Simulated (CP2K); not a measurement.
**CHCl2F (dichlorofluoromethane): B3LYP/6-31G(d) (spherical functions)**

What is the vertical singlet–triplet gap of CHCl2F (dichlorofluoromethane) at B3LYP/6-31G* (spherical functions)? 

The results are computed with CP2K 2026.2.

6 further runs of the same task are left out: 3 that didn't finish, 3 set aside as unsound or not needed.

**Measured values to compare with.**

From NIST CCCBDB, for the gas: dipole moment 1.29 D.

How close the calculation comes is told below.

### Step 1. The system as given

CHCl2F: 5 atoms, total charge 0, spin state singlet. SMILES: `FC(Cl)Cl`. The coordinates come from a PBE0-D4/def2-TZVP relaxation.

Bond lengths: F1–C2 1.340 Å, C2–Cl3 1.759 Å, C2–Cl4 1.759 Å, C2–H5 1.088 Å. Angles: F1–C2–Cl3 109.4°, F1–C2–Cl4 109.4°, Cl3–C2–Cl4 111.6°, F1–C2–H5 109.7°, Cl3–C2–H5 108.4°, Cl4–C2–H5 108.4°.

### Step 2. The energy at B3LYP/6-31G(d) (spherical functions)

gas.inp reads:

```
&GLOBAL
  PROJECT gas
  RUN_TYPE ENERGY
  PRINT_LEVEL MEDIUM
&END GLOBAL

&FORCE_EVAL
  METHOD QS
  &DFT
    BASIS_SET_FILE_NAME ./6_31gs.basis
    POTENTIAL_FILE_NAME POTENTIAL
    &QS
      METHOD GAPW
      EPS_DEFAULT 1.0E-10
    &END QS
    &MGRID
      CUTOFF 280
      REL_CUTOFF 50
      NGRIDS 4
    &END MGRID
    &POISSON
      PERIODIC NONE
      POISSON_SOLVER MULTIPOLE
    &END POISSON
    &SCF
      SCF_GUESS ATOMIC
      EPS_SCF 1.0E-07
      MAX_SCF 80
      ADDED_MOS 3
      &DIAGONALIZATION
        ALGORITHM STANDARD
      &END DIAGONALIZATION
      &MIXING
        METHOD DIRECT_P_MIXING
        ALPHA 0.4
      &END MIXING
    &END SCF
    &XC
      &XC_FUNCTIONAL
        &HYB_GGA_XC_B3LYP
        &END HYB_GGA_XC_B3LYP
      &END XC_FUNCTIONAL
      &HF
        FRACTION 0.2
        &SCREENING
          EPS_SCHWARZ 1.0E-10
        &END SCREENING
        &MEMORY
          MAX_MEMORY 1050
        &END MEMORY
      &END HF
    &END XC
    &PRINT
      &MOMENTS
        PERIODIC F
        REFERENCE COM
        MAX_MOMENT 1
      &END MOMENTS
      &MO ON
        ENERGIES T
        OCCUPATION_NUMBERS T
        NDIGITS 6
        &EACH
          QS_SCF 0
        &END EACH
        ADD_LAST NUMERIC
      &END MO
      &LOWDIN ON
      &END LOWDIN
      &HIRSHFELD OFF
      &END HIRSHFELD
      &MO_MOLDEN ON
        NDIGITS 8
      &END MO_MOLDEN
    &END PRINT
  &END DFT
  &SUBSYS
    &CELL
      ABC 9.6 9 9.4
      PERIODIC NONE
    &END CELL
    &COORD
      SCALED T
      F    0.42079688   0.50252222   0.62752660
      C    0.48298438   0.49884444   0.49989894
      Cl   0.63439062   0.38926667   0.51013298
      Cl   0.36560938   0.42944444   0.37247340
      H    0.51300521   0.61073333   0.46870745
    &END COORD
    &KIND F
      BASIS_SET 6-31Gs
      POTENTIAL ALL
      LEBEDEV_GRID 194
      RADIAL_GRID 100
    &END KIND
    &KIND C
      BASIS_SET 6-31Gs
      POTENTIAL ALL
      LEBEDEV_GRID 194
      RADIAL_GRID 100
    &END KIND
    &KIND Cl
      BASIS_SET 6-31Gs
      POTENTIAL ALL
      LEBEDEV_GRID 194
      RADIAL_GRID 100
    &END KIND
    &KIND H
      BASIS_SET 6-31Gs
      POTENTIAL ALL
      LEBEDEV_GRID 194
      RADIAL_GRID 100
    &END KIND
  &END SUBSYS
&END FORCE_EVAL
```

Launch:

```sh
OMP_NUM_THREADS=1 cp2k.psmp -i gas.inp -o gas.out
```

The log of the run:

```text
CP2K| version string:                                       CP2K version 2026.2
 CP2K| Input file name                                                   gas.inp

 GLOBAL| Basis set file name                                      ./6_31gs.basis
 GLOBAL| Potential file name                                           POTENTIAL
 GLOBAL| Coordinate file name                                      __STD_INPUT__
 GLOBAL| Method name                                                        CP2K
 GLOBAL| Project name                                                        gas
 GLOBAL| Run type                                                         ENERGY
 GLOBAL| FFT library                                                       FFTW3
 GLOBAL| Diagonalization library                                       ScaLAPACK
 GLOBAL| Global print level                                               MEDIUM
 GLOBAL| Total number of message passing processes                             1
 GLOBAL| Number of threads for this process                                    1
 GLOBAL| CPU model name                          Intel(R) Xeon(R) Platinum 8488C

 CELL| Volume [angstrom^3]:                                           812.160000
 CELL| Vector a [angstrom]:       9.600     0.000     0.000   |a| =     9.600000
 CELL| Vector b [angstrom]:       0.000     9.000     0.000   |b| =     9.000000
 CELL| Vector c [angstrom]:       0.000     0.000     9.400   |c| =     9.400000
 CELL| Angle (b,c), alpha [degree]:                                    90.000000
 CELL| Angle (a,c), beta  [degree]:                                    90.000000
 CELL| Angle (a,b), gamma [degree]:                                    90.000000
 CELL| Numerically orthorhombic:                                             YES
 CELL| Periodicity                                                          NONE

 GENERATE|  Preliminary Number of Bonds generated:                             0
 GENERATE|  Achieved consistency in connectivity generation.

 PW_GRID| Information for grid number                                          1
 PW_GRID| Cutoff [a.u.]                                                     34.5
 PW_GRID| spherical cutoff:                                                   NO
 PW_GRID|   Bounds   1              0      49                Points:          50
 PW_GRID|   Bounds   2              0      49                Points:          50
 PW_GRID|   Bounds   3              0      49                Points:          50
 PW_GRID| Volume element (a.u.^3)  0.4385E-01     Volume (a.u.^3)      5480.7274
 PW_GRID| Grid span                                                    HALFSPACE

 DFT| Spin restricted Kohn-Sham (RKS) calculation                            RKS
 DFT| Multiplicity                                                             1
 DFT| Number of spin states                                                    1
 DFT| Charge                                                                   0
 DFT| Self-interaction correction (SIC)                                       NO
 DFT| Cutoffs: density                                              1.000000E-10
 DFT|          gradient                                             1.000000E-10
 DFT|          tau                                                  1.000000E-10
 DFT|          cutoff_smoothing_range                               0.000000E+00
 DFT| XC density smoothing                                                  NONE
 DFT| XC derivatives                                                          PW

 FUNCTIONAL| HYB_GGA_XC_B3LYP:
 FUNCTIONAL| {scale=1.000, spin-unpolarized}

[... 248 lines left out ...]
  Step     Update method      Time    Convergence         Total energy    Change
[... 1 line left out ...]
  Decoupling Energy:                                               0.0000659656
[... 2 lines left out ...]
  Decoupling Energy:                                               0.0000412549
[... 1 line left out ...]
  Decoupling Energy:                                               0.0000493432
[... 1 line left out ...]
  Decoupling Energy:                                               0.0000569507
[... 1 line left out ...]
  Decoupling Energy:                                               0.0000621837
[... 1 line left out ...]
  Decoupling Energy:                                               0.0000692261
[... 1 line left out ...]
  Decoupling Energy:                                               0.0000690255
[... 1 line left out ...]
  Decoupling Energy:                                               0.0000692160
[... 1 line left out ...]
  Decoupling Energy:                                               0.0000691032
[... 1 line left out ...]
  Decoupling Energy:                                               0.0000691357
[... 1 line left out ...]
  Decoupling Energy:                                               0.0000691386
[... 1 line left out ...]
  Decoupling Energy:                                               0.0000691379
[... 1 line left out ...]
  Decoupling Energy:                                               0.0000691380
[... 1 line left out ...]
  Decoupling Energy:                                               0.0000691379
[... 2 lines left out ...]
  *** SCF run converged in    14 steps ***

  Electronic density on regular grids:        -26.9548506173       23.0451493827
  Core density on regular grids:               50.0000000000        0.0000000000
  Hard and soft densities (Lebedev):          -56.7655078278      -33.7203332233
  Total Rho_soft + Rho1_hard - Rho1_soft      -50.0000252217
  Total charge density (r-space):              -0.0000252217
  Total Rho_soft + Rho0_soft (g-space):        -0.0000261172

  Overlap energy of the core charge distribution:               0.00000098817663
  Self energy of the core charge distribution:               -532.77146305613724
  Core Hamiltonian energy:                                   -542.58620846618828
  Hartree energy:                                             124.41311187958117
  Exchange-correlation energy:                                -10.51704175888129
  Hartree-Fock Exchange energy:                               -14.14510205888777

  GAPW| Exc from hard and soft atomic rho1:                   -48.17347824645722
  GAPW| local Eh = 1 center integrals:                        -35.13297897989769

  Total energy:                                             -1058.91315969869152

 MO| EIGENVALUES AND OCCUPATION NUMBERS
 MO|
 MO|  Index      Eigenvalue [a.u.]        Eigenvalue [eV]             Occupation
 MO|      1            -101.546526           -2763.221495               2.000000
 MO|      2            -101.546470           -2763.219982               2.000000
 MO|      3             -24.730322            -672.946294               2.000000
[... 24 lines of this table left out ...]
 MO|     28               0.092447               2.515599               0.000000
 MO| Sum:                                                              50.000000
 MO| E(Fermi):           -0.320535 a.u.         -8.722206 eV
 MO| Band gap:            0.305834 a.u.          8.322171 eV

 !-----------------------------------------------------------------------------!
                     Mulliken Population Analysis

 #  Atom  Element  Kind  Atomic population                           Net charge
       1     F        1          9.254699                             -0.254699
       2     C        2          5.978171                              0.021829
       3     Cl       3         16.995699                              0.004301
       4     Cl       3         16.995958                              0.004042
       5     H        4          0.775474                              0.224526
 # Total charge                             50.000000                  0.000000

 !-----------------------------------------------------------------------------!

 LOWDIN POPULATION ANALYSIS

 #  Atom  Element  Kind  Atomic population                           Net charge
       1     F        1          9.104185                             -0.104185
       2     C        2          6.097918                             -0.097918
       3     Cl       3         16.973701                              0.026299
       4     Cl       3         16.973911                              0.026089
       5     H        4          0.850285                              0.149715
 # Total charge                             50.000000                  0.000000

 ELECTRIC/MAGNETIC MOMENTS
  Reference Point [Bohr]              8.77174700      7.46576632      8.57590011
  Charges
    Electronic=    -50.00000000    Core=    50.00000000    Total=     0.00000000
  Dipoles are based on the traditional operator.
  Dipole moment [Debye]
    X=  0.3582329E+00 Y=  0.1266620E+01 Z= -0.3531284E+00  Total=      1.3628486

 ENERGY| Total FORCE_EVAL ( QS ) energy [hartree]          -1058.913159698691516

 MEMORY| Estimated peak process memory [MiB]                                 566

 -------------------------------------------------------------------------------
 ----                             MULTIGRID INFO                            ----
 -------------------------------------------------------------------------------
 count for grid        1:          13999          cutoff [a.u.]          140.00
 count for grid        2:           1116          cutoff [a.u.]           46.67
 count for grid        3:            308          cutoff [a.u.]           15.56
 count for grid        4:             20          cutoff [a.u.]            5.19
 total gridlevel count  :          15443

 -------------------------------------------------------------------------------
 -                                                                             -
 -                                T I M I N G                                  -
 -                                                                             -
 -------------------------------------------------------------------------------
 SUBROUTINE                       CALLS  ASD         SELF TIME        TOTAL TIME
                                MAXIMUM       AVERAGE  MAXIMUM  AVERAGE  MAXIMUM
 CP2K                                 1  1.0    0.013    0.013   21.368   21.368
 qs_energies                          1  2.0    0.000    0.000   21.103   21.103
 scf_env_do_scf                       1  3.0    0.000    0.000   20.961   20.961
 scf_env_do_scf_inner_loop           14  4.0    0.001    0.001   20.961   20.961
 qs_ks_update_qs_env                 14  5.0    0.000    0.000   19.876   19.876
 rebuild_ks_matrix                   14  6.0    0.000    0.000   19.875   19.875
 qs_ks_build_kohn_sham_matrix        14  7.0    0.003    0.003   19.875   19.875
 qs_vxc_create                       14  8.0    0.000    0.000    8.430    8.430
 xc_vxc_pw_create                    14  9.0    0.077    0.077    8.430    8.430
 xc_rho_set_and_dset_create          14 10.0    0.073    0.073    6.481    6.481
 xc_functional_eval                 154 10.1    0.001    0.001    6.464    6.464
 libxc_lda_eval                     154 11.1    6.460    6.460    6.462    6.462
 calculate_vxc_atom                  14  8.0    0.302    0.302    5.687    5.687
 fft_wrap_pw1pw2                    257 10.3    0.004    0.004    4.565    4.565
 fft_wrap_pw1pw2_140                170 11.7    0.114    0.114    4.434    4.434
 -------------------------------------------------------------------------------

 -------------------------------------------------------------------------------
```

Run time: 23 s. Hardware: 1 thread of Intel Xeon Platinum 8488C (Sapphire Rapids), shared host; peak memory 0.55 GiB.

[end of part 1 of 2]
